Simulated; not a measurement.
fcc Al

Level of theory: PBE (PAW).

Numerical settings: plane-wave cutoff 500 eV, 4×4×4 k mesh, Fermi–Dirac smearing 0.1 eV, cell of 108 sites, scalar-relativistic PAW data made under PBE.

Cell: relaxed at this level.

For fcc Al, the vacancy formation energy is 0.68 eV and the vacancy formation energy before relaxation is 0.74 eV.

Measured, for comparison: vacancy formation energy 0.66 eV (not corrected to a static lattice, monovacancy; as tabulated in Garrity and Choudhary (2023), arXiv:2112.11585). Computed (rounded) less measured: vacancy formation energy +0.020 eV.

Note: energies are extrapolated to zero smearing, and mesh and cell size move such values by some hundredths of an eV or more.

The computed numbers hold no vibrational or temperature effects.

It cost roughly 17 core-minutes of CPU time.
